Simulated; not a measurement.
InSb:
```yaml
crystal:
  lattice:
    - [0.00000, 3.31753, 3.31753]
    - [3.31753, 0.00000, 3.31753]
    - [3.31753, 3.31753, 0.00000]
  atoms:
    - { symbol: In, position: [0.00000, 0.00000, 0.00000] }
    - { symbol: Sb, position: [0.75000, 0.75000, 0.75000] }
```

Relaxed with PBE. Special points in fractions of this cell's reciprocal vectors: Γ (0.000, 0.000, 0.000); X (0.500, 0.000, 0.500); U (0.625, 0.250, 0.625); K (0.375, 0.375, 0.750); L (0.500, 0.500, 0.500); W (0.500, 0.250, 0.750).

Task: List the band energies nearest the Fermi level at these points for PBE in a plane-wave PAW code.

Result: In eV from the Fermi level; about four levels below and three above (degenerate sets whole), none deeper than 8.9 eV; points with the same levels are listed once.

| k | below | above |
|---|---|---|
| Γ | -0.61 -0.02 -0.02 -0.02 | 2.96 2.96 2.96 |
| X | -8.59 -5.63 -2.05 -2.05 | 1.35 1.46 7.74 7.74 |
| U | -8.63 -5.51 -2.82 -1.73 | 1.64 3.58 6.01 |
| L | -5.31 -0.92 -0.92 | 0.41 3.79 3.79 |
| W | -8.56 -5.53 -2.59 -2.45 | 3.24 3.97 4.07 |

Space group F-43m (zinc blende). Symmetry was held in the PBE relaxation. The measured gap is 0.26 eV (E0, Γ; static lattice; as given in arXiv:2302.06325), which this level misses. The Fermi level of a semimetal is unsure by some 0.05 eV on such meshes. Scalar-relativistic: spin–orbit coupling is off unless named, which matters more the heavier the elements.

Potentials: the later of the program's two PAW sets.
